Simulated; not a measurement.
Cubic ReO3 was calculated with LDA (PAW).

Run with plane-wave cutoff 520 eV, 14×14×14 k mesh, Fermi–Dirac smearing 0.05 eV, no spin polarisation, scalar-relativistic PAW data made under PBE.

Energies at three volumes about the minimum:

```
V (Å³/atom)  E − E_lowest (meV/atom)
-----------  -----------------------
12.647                          4.58
12.905                          0.00
13.163                          4.26
```

Question: Fit a parabola by hand: where is the minimum, what lattice constant follows, and what is the bulk modulus?

Answer: Slopes: (0.00 − 4.58)/(12.905 − 12.647) = -17.752 and (4.26 − 0.00)/(13.163 − 12.905) = 16.512 meV/Å³. Curvature E″ = 2 × (16.512 − (-17.752))/(13.163 − 12.647) = 132.806 meV/Å⁶. From the middle of the first interval, the slope vanishes at V0 = 12.7760 − (-17.752)/132.806 = 12.910 Å³/atom. B = V0 E″ = 12.910 × 132.806 meV/Å³ × 0.1602 GPa per meV/Å³ = 275 GPa. With 4 atoms in the cube, a = (4 × 12.910)^(1/3) = 3.724 Å. The full Birch–Murnaghan fit to all volumes gives V0 = 12.905 Å³/atom and B0 = 274 GPa.

Measured, for comparison: lattice constant a 3.750 Å (12 K, no zero-point or thermal correction; as tabulated in Božin et al. (2012), arXiv:1206.7116).

The program is an electronic-structure code.
